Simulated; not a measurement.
# SiH3+ (triplet): one geometry, many settings at scale of all distances = 1.324

Aim: run SiH3+ (triplet) at one geometry under a spread of methods and options, and see what each costs and gives.

The runs use an electronic-structure code, Gaussian basis; the settings change from run to run.

13 further runs of the same task are left out: 10 that didn't finish, 3 set aside as unsound or not needed.

**1. What is computed**

The geometry derives from a PBE0/def2-TZVP stationary point (not a proven minimum). All distances are scaled together.

4 atoms, charge 1, spin multiplicity 3.

Atoms are counted from 1 here; the program's logs count them from 0.

No contacts short enough for the rule that draws bonds.

**2. MRCISD+Q(relaxed)(6,4)/STO-3G**

The input, in.yaml:

```yaml
crystal:
  periodic: [false, false, false]
  atoms:
    - {symbol: Si, position_ang: [0.000000, 0.089569, -0.104214]}
    - {symbol: H, position_ang: [0.000000, -1.622558, -1.090239]}
    - {symbol: H, position_ang: [0.581661, -0.436605, 1.997045]}
    - {symbol: H, position_ang: [-0.581661, -0.436605, 1.997045]}
basis:
  gaussian: {orbitals: STO-3G}
total_charge: 1
magnetization: {spin_polarized: false, initial_magnetization: 2}
correlation: {method: fic_mrcisd_q_relaxed, electrons: all, active_space: {window: {electrons: 6, orbitals: 4}}}
accuracy: high
scf: {lower_state_search: light}
```

On the command line:

```console
dft run in.yaml --threads 1 --pin off --events-out ev --progress --plain --max-ram 2393MiB
```

Standard output (excerpt; [...] marks lines left out):

```text
Functional definition: HF
  name "HF"
  cite "Fock, Z. Phys. 61, 126 (1930) doi:10.1007/BF01340294"
  parent pbe
[...]
181 factors; integrals over basis functions are off by at most 1.3e-8 eV
[...]
mean field -7805.13587414 eV, -286.8334528636 hartree, gradient 1.6e-8 eV, S^2 2.000000; 5 other end points of the search recorded, 0 dependent functions left out
reference -7805.13587414 eV, -286.8334528636 hartree; 9, 7 occupied and 3, 5 virtual orbitals, 181 factors
state -7805.13587414 eV, -286.8334528636 hartree
contracted CI cycle   1: correlation 0.00000000 eV, 0.0000000000 hartree, residual 7.87e0 eV
contracted CI cycle   2: correlation -1.89183986 eV, -0.0695238324 hartree, residual 3.87e0 eV
contracted CI cycle   3: correlation -2.10506234 eV, -0.0773596143 hartree, residual 7.62e-1 eV
contracted CI cycle   4: correlation -2.12468213 eV, -0.0780806281 hartree, residual 3.88e-1 eV
contracted CI cycle   5: correlation -2.12938337 eV, -0.0782533956 hartree, residual 1.79e-1 eV
contracted CI cycle   6: correlation -2.13061105 eV, -0.0782985119 hartree, residual 9.83e-2 eV
contracted CI cycle   7: correlation -2.13085192 eV, -0.0783073638 hartree, residual 3.62e-2 eV
contracted CI cycle   8: correlation -2.13087101 eV, -0.0783080654 hartree, residual 1.88e-2 eV
contracted CI cycle   9: correlation -2.13087643 eV, -0.0783082645 hartree, residual 6.33e-3 eV
contracted CI cycle  10: correlation -2.13087749 eV, -0.0783083034 hartree, residual 3.69e-3 eV
contracted CI cycle  11: correlation -2.13087765 eV, -0.0783083092 hartree, residual 1.02e-3 eV
contracted CI cycle  12: correlation -2.13087767 eV, -0.0783083098 hartree, residual 3.13e-4 eV
contracted CI cycle  13: correlation -2.13087767 eV, -0.0783083099 hartree, residual 1.09e-4 eV
contracted CI cycle  14: correlation -2.13087767 eV, -0.0783083099 hartree, residual 4.47e-5 eV
contracted CI cycle  15: correlation -2.13087767 eV, -0.0783083099 hartree, residual 1.59e-5 eV
contracted CI cycle  16: correlation -2.13087767 eV, -0.0783083099 hartree, residual 6.57e-6 eV
contracted CI cycle  17: correlation -2.13087767 eV, -0.0783083099 hartree, residual 2.86e-6 eV
contracted CI cycle  18: correlation -2.13087767 eV, -0.0783083099 hartree, residual 1.40e-6 eV
state -7805.13587414 eV, -286.8334528636 hartree; corrected -7807.50232269 eV, -286.9204182437 hartree
Total energy: -7807.50232269 eV, -286.9204182437 hartree
```

Run time: 0.78 s. Hardware: 1 thread of Arm Neoverse N1, shared host.

From the report: 6 determinants; active occupations 2.00, 2.00, 1.00, 1.00.

**3. BCCD(T)/6-31G**

The input, in.yaml:

```yaml
crystal:
  periodic: [false, false, false]
  atoms:
    - {symbol: Si, position_ang: [0.000000, 0.089569, -0.104214]}
    - {symbol: H, position_ang: [0.000000, -1.622558, -1.090239]}
    - {symbol: H, position_ang: [0.581661, -0.436605, 1.997045]}
    - {symbol: H, position_ang: [-0.581661, -0.436605, 1.997045]}
basis:
  gaussian: {orbitals: 6-31G}
total_charge: 1
magnetization: {spin_polarized: true, initial_magnetization: 2}
hamiltonian: {xc: {name: B3LYP}}
correlation: {method: bccd_t, electrons: outside_noble_gas, diis_vectors: 2}
scf: {lower_state_search: light}
```

Same command.

Standard output (excerpt; [...] marks lines left out):

```text
Functional definition: B3LYP
  name "B3LYP"
  cite "Stephens, Devlin, Chabalowski & Frisch, J. Phys. Chem. 98, 11623 (1994) doi:10.1021/j100096a001"
  cite "Becke, Phys. Rev. A 38, 3098 (1988) doi:10.1103/PhysRevA.38.3098"
  cite "Lee, Yang & Parr, Phys. Rev. B 37, 785 (1988) doi:10.1103/PhysRevB.37.785"
  cite "Vosko, Wilk & Nusair, Can. J. Phys. 58, 1200 (1980) doi:10.1139/p80-159"
[...]
236 factors; integrals over basis functions are off by at most 8.1e-4 eV
[...]
mean field -7911.42708697 eV, -290.7395828883 hartree, gradient 1.1e-6 eV, S^2 2.013600; 2 other end points of the search recorded, 0 dependent functions left out
5 core orbitals not correlated: weight in the atoms' cores, before any rotation towards them, 1.000 or more for the frozen orbitals, at most 0.000 for the correlated occupied ones
reference -7894.34585426 eV, -290.1118591642 hartree; 4, 2 occupied and 10, 12 virtual orbitals, 236 factors
second order -1.36950214 eV of doubles, -0.17316677 eV of singles
cycle   1  -1.95173901 eV  change   -4.1e-1 eV  update   7.1e-2
[...]
cycle  16  -2.27561205 eV  change    5.2e-7 eV  update   5.6e-6
perturbative correction -0.02522488 eV, -0.0009269971 hartree
Total energy: -7896.64669119 eV, -290.1964133618 hartree
```

Wall time 1.2 s (1 thread of Arm Neoverse N1, shared host).

From the report: ⟨S²⟩ of the determinant 2.014 (pure triplet: 2.00); correlation -2.3008 eV; largest double amplitude 0.10.

**4. NEVPT2(8,6)/cc-pVDZ**

The input, in.yaml:

```yaml
crystal:
  periodic: [false, false, false]
  atoms:
    - {symbol: Si, position_ang: [0.000000, 0.089569, -0.104214]}
    - {symbol: H, position_ang: [0.000000, -1.622558, -1.090239]}
    - {symbol: H, position_ang: [0.581661, -0.436605, 1.997045]}
    - {symbol: H, position_ang: [-0.581661, -0.436605, 1.997045]}
basis:
  gaussian: {orbitals: cc-pVDZ}
total_charge: 1
magnetization: {spin_polarized: false, initial_magnetization: 2}
correlation: {method: sc_nevpt2, electrons: all, active_space: {window: {electrons: 8, orbitals: 6}}}
```

The command is unchanged.

Standard output:

```text
Functional definition: HF
  name "HF"
  cite "Fock, Z. Phys. 61, 126 (1930) doi:10.1007/BF01340294"
  parent pbe
  exchange = exact_x
  correlation = 0
318 factors; integrals over basis functions are off by at most 1.4e-3 eV
mean field evaluation 1: about -7894.9369 eV, gradient 6.0e0 eV
mean field evaluation 2: about -7894.9383 eV, gradient 6.0e0 eV
mean field evaluation 4: about -7895.5549 eV, gradient 7.9e-1 eV
mean field evaluation 8: about -7895.6136 eV, gradient 2.1e-1 eV
mean field evaluation 16: about -7895.6145 eV, gradient 2.1e-6 eV
mean field -7895.61450315 eV, -290.1584811511 hartree, gradient 2.1e-6 eV, S^2 2.000000; 0 other end points of the search recorded, 0 dependent functions left out
reference -7895.61450315 eV, -290.1584811511 hartree; 9, 7 occupied and 24, 26 virtual orbitals, 318 factors
state -7896.40350275 eV, -290.1874763517 hartree
state -7896.40350275 eV, -290.1874763517 hartree; corrected -7898.05513985 eV, -290.2481728953 hartree
WARN: 1 active orbitals are nearly empty or full. The corrections depend on them more than the energy does, and are more stable in an active space without them
Total energy: -7898.05513985 eV, -290.2481728953 hartree
```

It took 0.69 s on 1 thread of Arm Neoverse N1, shared host.

From the report: 108 determinants; active occupations 2.00, 2.00, 1.94, 1.00, 1.00, 0.06. The report marks this result as in doubt.

**5. BCCD on ROHF/cc-pVDZ**

Changes to in.yaml since step 4:

```diff
@@ -8,5 +8,7 @@
 basis:
-  gaussian: {orbitals: cc-pVDZ}
+  gaussian: {orbitals: cc-pVDZ, fitting: {mean_field: def2-universal-jkfit}}
 total_charge: 1
 magnetization: {spin_polarized: false, initial_magnetization: 2}
-correlation: {method: sc_nevpt2, electrons: all, active_space: {window: {electrons: 8, orbitals: 6}}}
+hamiltonian: {pseudopotentials: {relativity: scalar}}
+correlation: {method: bccd, electrons: outside_noble_gas}
+accuracy: high
```

Launched as before.

Standard output (excerpt; [...] marks lines left out):

```text
Functional definition: HF
  name "HF"
  cite "Fock, Z. Phys. 61, 126 (1930) doi:10.1007/BF01340294"
  parent pbe
[...]
182 factors; integrals over basis functions are off by at most 5.3e-1 eV
[...]
mean field -7910.39863400 eV, -290.7017879388 hartree, gradient 1.6e-8 eV, S^2 2.000000; 4 other end points of the search recorded, 0 dependent functions left out
[...]
determinant -7910.39863400 eV, -290.7017879388 hartree, with singles and doubles -7913.62094170 eV, -290.8202055625 hartree
determinant -7908.82523424 eV, -290.6439665640 hartree, with singles and doubles -7912.13441715 eV, -290.7655767928 hartree
determinant -7907.92655973 eV, -290.6109408851 hartree, with singles and doubles -7910.91608771 eV, -290.7208040119 hartree
5 core orbitals not correlated: weight in the atoms' cores, before any rotation towards them, 1.000 or more for the frozen orbitals, at most 0.000 for the correlated occupied ones
reference -7910.39863400 eV, -290.7017879388 hartree; 4, 2 occupied and 24, 26 virtual orbitals, 182 factors
second order -2.18531474 eV of doubles, -0.13055197 eV of singles
cycle   1  -3.23715765 eV  change   -1.5e-2 eV  update   1.3e-2
[...]
cycle  26  -3.21853323 eV  change   1.7e-10 eV  update  3.7e-10
Total energy: -7913.61716723 eV, -290.8200668535 hartree
Relativity: scalar
```

Wall time 1.2 s (1 thread of Arm Neoverse N1, shared host).

From the report: correlation -3.2185 eV; largest double amplitude 0.09.

**6. MRCISD+Q(4,7)/6-31G**

The input, in.yaml:

```yaml
crystal:
  periodic: [false, false, false]
  atoms:
    - {symbol: Si, position_ang: [0.000000, 0.089569, -0.104214]}
    - {symbol: H, position_ang: [0.000000, -1.622558, -1.090239]}
    - {symbol: H, position_ang: [0.581661, -0.436605, 1.997045]}
    - {symbol: H, position_ang: [-0.581661, -0.436605, 1.997045]}
basis:
  gaussian: {orbitals: 6-31G}
total_charge: 1
magnetization: {spin_polarized: false, initial_magnetization: 2}
correlation: {method: fic_mrcisd_q, electrons: outside_noble_gas, active_space: {window: {electrons: 4, orbitals: 7}}}
scf: {lower_state_search: full}
```

The command is unchanged.

Standard output (excerpt; [...] marks lines left out):

```text
Functional definition: HF
  name "HF"
  cite "Fock, Z. Phys. 61, 126 (1930) doi:10.1007/BF01340294"
  parent pbe
[...]
236 factors; integrals over basis functions are off by at most 8.1e-4 eV
[...]
mean field -7894.42102358 eV, -290.1146215860 hartree, gradient 2.4e-6 eV, S^2 2.000000; 7 other end points of the search recorded, 0 dependent functions left out
reference -7894.42102358 eV, -290.1146215860 hartree; 9, 7 occupied and 10, 12 virtual orbitals, 236 factors
state -7895.46524068 eV, -290.1529958565 hartree
contracted CI cycle   1: correlation 0.00000000 eV, 0.0000000000 hartree, residual 5.30e0 eV
contracted CI cycle   2: correlation -1.00282148 eV, -0.0368530097 hartree, residual 2.29e0 eV
contracted CI cycle   3: correlation -1.14800545 eV, -0.0421884220 hartree, residual 8.71e-1 eV
contracted CI cycle   4: correlation -1.16777525 eV, -0.0429149490 hartree, residual 2.74e-1 eV
contracted CI cycle   5: correlation -1.16957530 eV, -0.0429810995 hartree, residual 9.59e-2 eV
contracted CI cycle   6: correlation -1.16982658 eV, -0.0429903340 hartree, residual 4.12e-2 eV
contracted CI cycle   7: correlation -1.16987177 eV, -0.0429919945 hartree, residual 1.57e-2 eV
contracted CI cycle   8: correlation -1.16987760 eV, -0.0429922088 hartree, residual 4.49e-3 eV
contracted CI cycle   9: correlation -1.16987809 eV, -0.0429922267 hartree, residual 1.51e-3 eV
contracted CI cycle  10: correlation -1.16987814 eV, -0.0429922286 hartree, residual 4.77e-4 eV
state -7895.46524068 eV, -290.1529958565 hartree; corrected -7896.71623174 eV, -290.1989689298 hartree
Total energy: -7896.71623174 eV, -290.1989689298 hartree
```

It took 1.8 s on 1 thread of Arm Neoverse N1, shared host.

From the report: 220 determinants; active occupations 1.92, 1.00, 0.99, 0.07, 0.01, 0.00, 0.00.

**7. All runs side by side**

 † marks a result that the program doubts.

| level | correlated | functions | energy (eV) | time |
| --- | --- | --- | --- | --- |
| MRCISD+Q(relaxed)(6,4)/STO-3G | all | 12 | -7807.5023 | 0.78 s |
| BCCD(T)/6-31G (on B3LYP orbitals) | outside noble gas | 19 | -7896.6467 | 1.2 s |
| NEVPT2(8,6)/cc-pVDZ † | all | 33 | -7898.0551 | 0.69 s |
| BCCD on ROHF/cc-pVDZ (relativity set) | outside noble gas | 33 | -7913.6172 | 1.2 s |
| MRCISD+Q(4,7)/6-31G | outside noble gas | 19 | -7896.7162 | 1.8 s |

**8. What came out**

| quantity | value |
| --- | --- |
| runs | 5 |
| quickest | NEVPT2(8,6)/cc-pVDZ †, 0.69 s |
| slowest | MRCISD+Q(4,7)/6-31G, 1.8 s |

Total energies in different bases, with other cores or another treatment of relativity can't be set against each other. MRCISD+Q(4,7)/6-31G took 3 times as long as NEVPT2(8,6)/cc-pVDZ †; the jobs differ in more than the method.
